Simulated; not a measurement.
**Data sheet: CdF₂ (DFT)**

CdF$_{2}$:
```
CELL_PARAMETERS angstrom
      0.00000     2.70915     2.70915
      2.70915     0.00000     2.70915
      2.70915     2.70915     0.00000
ATOMIC_POSITIONS crystal
  Cd 0.00000 0.00000 0.00000
  F  0.25000 0.25000 0.25000
  F  0.75000 0.75000 0.75000
```

Space group Fm-3m (No. 225), fluorite; conventional cell a = 5.4183 Å, b = 5.4183 Å, c = 5.4183 Å, α = 90.00°, β = 90.00°, γ = 90.00°.

Method: HSE06 in a plane-wave PAW code. Geometry: relaxed at this level of theory. Other levels are named where they apply.

**Cell and energy**

```yaml
volume_per_atom: 13.26 Å³
density: 6.28 g/cm³
```

**Electronic structure**

```yaml
band_gap: 5.14 eV (indirect)
valence_band_maximum: at W
conduction_band_minimum: at Γ
smallest_direct_gap_on_the_standard_path: 5.74 eV
Gap with spin–orbit coupling: 5.13 eV (at the special points and the edges found without it)
```

**Mechanics**

```yaml
Bulk modulus (Birch–Murnaghan fit): 104 GPa
Pressure derivative B′: 4.8
```

**Charges**

```yaml
bader_charges: Cd +1.56, F -0.78 e
```

Measured values beside these (the calculation is for a static lattice, so differences also hold thermal and zero-point effects unless the basis says static lattice):

| quantity | measured | HSE06 | basis and source |
|---|---|---|---|
| gap (eV) | 7.80 | 5.14 (5.13 with spin–orbit coupling) | indirect W–Γ; temperature not stated; as given in Giancarlo Cappellini, Jürgen Furthmüller, Emiliano Cadelano et al., Physical Review B (2013), arXiv:1302.2571 |

The HSE06 relaxation kept the symmetry of its start. The hybrid was solved on a coarse mesh, the path and, where they were found, the r²SCAN edge points; its band edges are the extreme levels among these. Spin–orbit coupling is left out wherever it is not named.

Potentials: the earlier of the program's two PAW sets. The files were generated under PBE; for other functionals the program regenerates the frozen cores, and for LDA and PBEsol the local potential too.
